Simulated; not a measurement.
According to plane-wave PAW r²SCAN, SiNi$_{3}$ in the Cu3Au type structure (Pm-3m) relaxes to a = 3.464 Å. Si has 12 nearest neighbours from 2.45 Å (cuboctahedral); Ni has 12 nearest neighbours from 2.45 Å (cuboctahedral). Against the elements it lies at -42 kJ/mol of atoms, with no fitted shifts.

Electronic character: metallic (no gap). The magnetic state found is non-magnetic (starting moments vanished).

The bulk modulus is 240 GPa. The relaxed-ion elastic constants in GPa are C11 = 360, C12 = 181, C44 = 149. The elastic constants imply a Debye temperature near 588 K. The highest mode at Γ lies at 338 cm⁻¹. Bader charges are Si +0.46, Ni -0.15 e.

Measured, for comparison: a (Å) 3.510 [temperature not stated; as given in Metallic Nickel Silicides: Experiments and Theory for NiSi and First Principles Calculations for Other Phases, arXiv:1602.05840] against 3.464. The calculation is for a static lattice.

The r²SCAN relaxation kept the symmetry of its start; of distortions, only those at the zone centre were tested. The workflow began spin-polarised and lost its moments. As this level gives no gap, shear constants depend on the k-mesh and smearing (Fermi–Dirac, 0.1 eV here). As this level gives no gap, phonon frequencies hold no LO–TO term and depend on the k-mesh and smearing (Fermi–Dirac, 0.1 eV here). The references are the lowest solids computed at this level, not always the standard phases.

Potentials: the later of the program's two PAW sets.
